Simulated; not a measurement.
# C₄H₇F: a spread of methods and bases, part 2 of 2

Gaussian basis; the settings change from run to run. The steps go on from the part before.

## 9. wPBEh/def2-TZVPD

This run has charge +1, multiplicity 2, atoms shaken by 0.15 Å.

in.yaml reads:

```yaml
crystal:
  periodic: [false, false, false]
  atoms:
    - {symbol: C, position_ang: [-1.258880, 1.594249, -0.502953]}
    - {symbol: C, position_ang: [-0.226856, 0.529910, -0.514105]}
    - {symbol: C, position_ang: [0.205782, -0.418444, 0.424638]}
    - {symbol: C, position_ang: [0.948109, -1.581305, 0.498129]}
    - {symbol: F, position_ang: [0.401533, 0.257793, 1.256712]}
    - {symbol: H, position_ang: [-2.055084, 1.397996, -0.668745]}
    - {symbol: H, position_ang: [-0.979376, 2.088835, 0.543532]}
    - {symbol: H, position_ang: [-0.858633, 2.287436, -0.864976]}
    - {symbol: H, position_ang: [-0.578125, -0.151694, -1.497357]}
    - {symbol: H, position_ang: [0.887074, -2.038330, -0.471965]}
    - {symbol: H, position_ang: [0.859495, -2.311998, 1.056067]}
    - {symbol: H, position_ang: [2.150075, -1.385940, 0.493134]}
basis:
  gaussian: {orbitals: def2-TZVPD}
total_charge: 1
magnetization: {spin_polarized: true, initial_magnetization: 1}
hamiltonian: {xc: {name: wPBEh}}
output: {forces: true}
```

Launch:

```bash
dft run in.yaml --threads 4 --pin off --events-out ev --progress --plain --max-ram 10444MiB
```

Standard output:

```text
Functional definition: wPBEh
  name "wPBEh"
  cite "Heyd, Scuseria & Ernzerhof, J. Chem. Phys. 118, 8207 (2003) doi:10.1063/1.1564060"
  cite "Krukau, Vydrov, Izmaylov & Scuseria, J. Chem. Phys. 125, 224106 (2006) doi:10.1063/1.2404663"
  cite "Heyd & Scuseria, J. Chem. Phys. 120, 7274 (2004) doi:10.1063/1.1668634"
  cite "Ernzerhof & Perdew, J. Chem. Phys. 109, 3313 (1998) doi:10.1063/1.476928"
  cite "Perdew, Burke & Ernzerhof, Phys. Rev. Lett. 77, 3865 (1996) doi:10.1103/PhysRevLett.77.3865"
  parent pbe
  parameter a = 0.25
  parameter omega = 0.11/bohr
  exchange = wpbe_x - a*pbe_x_sr(omega) + a*exact_x_sr(omega)
  correlation = pbe_c
1250 factors; their error is unknown
178 factors; integrals over basis functions are off by at most 5.2e-7 eV
mean field evaluation 1: about -6940.3730 eV, gradient 6.3e1 eV
mean field evaluation 2: about -6939.1823 eV, gradient 6.2e1 eV
mean field evaluation 4: about -6956.1195 eV, gradient 4.1e0 eV
mean field evaluation 8: about -6956.1664 eV, gradient 8.2e-2 eV
mean field evaluation 16: about -6956.1555 eV, gradient 7.9e-4 eV
mean field -6956.15550414 eV, -255.6339997254 hartree, gradient 6.0e-5 eV, S^2 0.755858; 0 other end points of the search recorded, 0 dependent functions left out
the calculation of the forces begins
reference -6956.15554703 eV, -255.6340013016 hartree; 20, 19 occupied and 231, 232 virtual orbitals, 1250 factors
Total energy: -6956.15554703 eV, -255.6340013016 hartree
Atom 0 at    -1.258880     1.594249    -0.502953 Å, force    15.741997    -3.538612    14.129638 eV/Å
Atom 1 at    -0.226856     0.529910    -0.514105 Å, force    -6.041225    -5.809297    -9.696482 eV/Å
Atom 2 at     0.205782    -0.418444     0.424638 Å, force    -1.155815    -5.340306   -11.727464 eV/Å
Atom 3 at     0.948109    -1.581305     0.498129 Å, force     4.912235     2.647284    -8.621393 eV/Å
Atom 4 at     0.401533     0.257793     1.256712 Å, force     3.704632    11.715142    20.435507 eV/Å
Atom 5 at    -2.055084     1.397996    -0.668745 Å, force   -17.566024    -4.530626    -3.818987 eV/Å
Atom 6 at    -0.979376     2.088835     0.543532 Å, force    -2.082122    -0.933579    -1.051521 eV/Å
Atom 7 at    -0.858633     2.287436    -0.864976 Å, force     5.301437    10.652156    -7.341738 eV/Å
Atom 8 at    -0.578125    -0.151694    -1.497357 Å, force     1.780305     1.879178     1.540222 eV/Å
Atom 9 at     0.887074    -2.038330    -0.471965 Å, force    -0.180231    -0.573539    -0.794760 eV/Å
Atom 10 at     0.859495    -2.311998     1.056067 Å, force    -1.696725    -6.558528     6.537082 eV/Å
Atom 11 at     2.150075    -1.385940     0.493134 Å, force    -2.718465     0.390726     0.409896 eV/Å
Dipole moment:     0.125883    -0.270430    -0.107492 e Å
```

It took 4 s on 4 threads of Intel Xeon 6975P-C, shared host; peak memory 0.84 GiB.

Largest force 23.845 eV/Å, ⟨S²⟩ 0.756.

## 10. wB97X-V/aug-cc-pVDZ

This run has finite nuclei, high accuracy.

in.yaml reads:

```yaml
crystal:
  periodic: [false, false, false]
  atoms:
    - {symbol: C, position_ang: [-1.114534, 1.548417, -0.386878]}
    - {symbol: C, position_ang: [-0.373755, 0.263757, -0.519858]}
    - {symbol: C, position_ang: [0.362608, -0.301208, 0.424556]}
    - {symbol: C, position_ang: [1.123328, -1.569843, 0.364071]}
    - {symbol: F, position_ang: [0.483891, 0.299888, 1.629793]}
    - {symbol: H, position_ang: [-2.186224, 1.402310, -0.552848]}
    - {symbol: H, position_ang: [-0.979967, 1.985254, 0.602193]}
    - {symbol: H, position_ang: [-0.775144, 2.275757, -1.130655]}
    - {symbol: H, position_ang: [-0.430554, -0.268341, -1.463285]}
    - {symbol: H, position_ang: [1.012099, -2.036339, -0.614011]}
    - {symbol: H, position_ang: [0.769751, -2.265850, 1.130102]}
    - {symbol: H, position_ang: [2.185703, -1.389099, 0.550921]}
basis:
  gaussian: {orbitals: aug-cc-pVDZ, nuclear_model: gaussian}
hamiltonian: {xc: {name: wB97X-V}}
accuracy: high
```

The command is unchanged.

Standard output:

```text
Functional definition: wB97X-V
  name "wB97X-V"
  cite "Mardirossian & Head-Gordon, Phys. Chem. Chem. Phys. 16, 9904 (2014) doi:10.1039/C3CP54374A"
  cite "Becke, J. Chem. Phys. 107, 8554 (1997) doi:10.1063/1.475007"
  cite "Vydrov & Van Voorhis, J. Chem. Phys. 133, 244103 (2010) doi:10.1063/1.3521275"
  parameter omega = 0.3/bohr
  parameter cx = 0.167
  parameter cx1 = 0.603
  parameter cx2 = 1.194
  parameter css0 = 0.556
  parameter css1 = -0.257
  parameter cos0 = 1.219
  parameter cos1 = -1.850
  parameter b = 6.0
  parameter c = 0.01
  exchange = spin_sum(e_x_unif_sr(omega)*poly(b97_u_x, 1 - cx, cx1, cx2)) + cx*exact_x_sr(omega) + exact_x_lr(omega)
  correlation = spin_sum(e_c_pw_same_spin*poly(b97_u_same, css0, css1))
      + integral(e_c_pw_opposite_spin*poly(b97_u_opposite, cos0, cos1)) + vv10(b, c)
3526 factors; integrals over basis functions are off by at most 3.6e-9 eV
658 factors; integrals over basis functions are off by at most 1.8e-9 eV
mean field evaluation 1: about -6972.2379 eV, gradient 4.6e1 eV
mean field evaluation 2: about -6975.1842 eV, gradient 3.1e1 eV
mean field evaluation 4: about -6977.3063 eV, gradient 2.0e0 eV
mean field evaluation 8: about -6977.4164 eV, gradient 1.2e-1 eV
mean field evaluation 16: about -6977.4164 eV, gradient 5.6e-5 eV
mean field -6977.41644179 eV, -256.4153247731 hartree, gradient 5.5e-8 eV, S^2 0.000000; 0 other end points of the search recorded, 0 dependent functions left out
reference -6977.41644120 eV, -256.4153247515 hartree; 20, 20 occupied and 158, 158 virtual orbitals, 3526 factors
Total energy: -6977.41644120 eV, -256.4153247515 hartree
```

Run time: 14 s. Hardware: 4 threads of Intel Xeon 6975P-C, shared host; peak memory 1.4 GiB.

## 11. All runs side by side

```csv
level,charge,multiplicity,geometry,functions,energy (eV),time
PBE-QIDH/pcseg-2,1,2,relaxed,248,-6963.030,11 s
LC-wPBE/6-31++G**,0,1,"relaxed, point charge",137,-6975.042,0.75 s
r2SCAN/aug-pcseg-2,0,1,relaxed,391,-6977.724,4 s
LC-wPBE/6-31++G**,0,1,shaken,137,-6974.671,2.5 s
revPBE0/pcseg-2,0,1,relaxed,248,-6978.806,1.8 s
wB97/aug-cc-pVDZ,1,2,shaken,178,-6964.572,1.6 s
HF/aug-cc-pVDZ,0,1,relaxed,178,-6938.854,1.3 s
wPBEh/def2-TZVPD,1,2,shaken,251,-6956.156,4 s
wB97X-V/aug-cc-pVDZ,0,1,relaxed,178,-6977.416,14 s
```

## 12. What came out

The summary covers parts 1 to 2.

| quantity | value |
| --- | --- |
| runs | 9 |
| quickest | LC-wPBE/6-31++G**, 0.75 s |
| slowest | wB97X-V/aug-cc-pVDZ, 14 s |
| spread of total energies, same state and geometry | 40.0 eV |
| dipole, same state and geometry | 1.37 to 1.64 D |

In words: Run time spans a factor of 19, from LC-wPBE/6-31++G** to wB97X-V/aug-cc-pVDZ. The jobs differ in tasks and options as well as level. Total energies at one charge and spin differ by 40 eV between levels, so only differences within one level mean anything. At the PBE0-D4/def2-TZVP geometry and in the same state, runs without warnings or point charges leave forces up to 0.69 eV/Å (HF/aug-cc-pVDZ).
